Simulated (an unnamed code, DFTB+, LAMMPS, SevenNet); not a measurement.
Ladder of methods for the lattice parameter c of rhombohedral A7 Bi

Reference value: 11.796 Å (measured, low temperature, zero-point motion not removed, hexagonal setting; as tabulated in Arnaud et al. (2016), arXiv:1602.08959).

```tsv
level (code)	value (Å)
MEAM Bi.meam (LAMMPS)	11.598
GFN1-xTB as cut by DFTB+	11.973
SevenNet-l3i5	12.134
LDA (unnamed code)	(withheld)
PBE (unnamed code)	12.195
PBE+SOC (unnamed code)	(withheld)
PBE-D3(BJ) (unnamed code)	11.654
r²SCAN-D4 (unnamed code)	12.185
r²SCAN+rVV10 (unnamed code)	12.059
HSE06 (unnamed code)	12.236
r²SCAN0 (unnamed code)	(withheld)
Hartree–Fock (unnamed code)	22.722
```

Task: Some entries are withheld; supply them.

Result: 
- LDA (unnamed code), value (Å): 11.501
- PBE+SOC (unnamed code), value (Å): 12.349
- r²SCAN0 (unnamed code), value (Å): 12.738

Differences against the reference: MEAM Bi.meam -1.68 %, GFN1-xTB as cut by DFTB+ +1.50 %, SevenNet-l3i5 +2.87 %, LDA -2.50 %, PBE +3.38 %, PBE+SOC +4.69 %, PBE-D3(BJ) -1.20 %, r²SCAN-D4 +3.30 %, r²SCAN+rVV10 +2.23 %, HSE06 +3.73 %, r²SCAN0 +7.99 %, Hartree–Fock +93 %.

Once the reference is moved by up to 0.50 % (a margin picked here for doubts on the reference and the settings, and for temperature and zero-point motion) and values within 0.17 % count as equal, the nearest can be PBE-D3(BJ) (-1.20 %) or GFN1-xTB as cut by DFTB+ (+1.50 %). Farthest off among them: Hartree–Fock (+93 %).

The measured value isn't corrected to a static lattice, so vibrations enter the comparison.  Density-functional levels without +SOC have no spin–orbit coupling. GFN1-xTB as cut by DFTB+: the method was fitted mainly to molecules. GFN1-xTB as cut by DFTB+: codes differ in how they cut the long-range tail of xTB's charge interaction in a crystal, so the value belongs to this code. LDA: LDA has no dispersion term either, though it tends to give short spacings of layers, chains or molecules. PBE, PBE+SOC, HSE06, r²SCAN0, Hartree–Fock: the cell comes from a level without a dispersion term, which matters for the spacing of layers, chains or molecules. Hartree–Fock: the bilayers have come apart and the energy hardly changes with their distance, so the value only shows that this level fails to hold them together, and its digits mean little. PBE+SOC: for a layered or molecular solid the relaxed cell lies over 5 % above the published volume, where the minimum can be shallow. Cutoffs and k meshes differ between the levels. The unnamed code's density-functional and Hartree–Fock values are scalar-relativistic unless marked +SOC, with PAW data made under PBE.

Empirical potentials (MEAM Bi.meam) are fitted to chosen data: where that held the value shown, agreement is built in, and what lay outside the fit can be far off. Machine-learned potentials (SevenNet-l3i5) are trained on DFT data: a solid inside that data is no test of them.

Differences are worked out from the printed values.
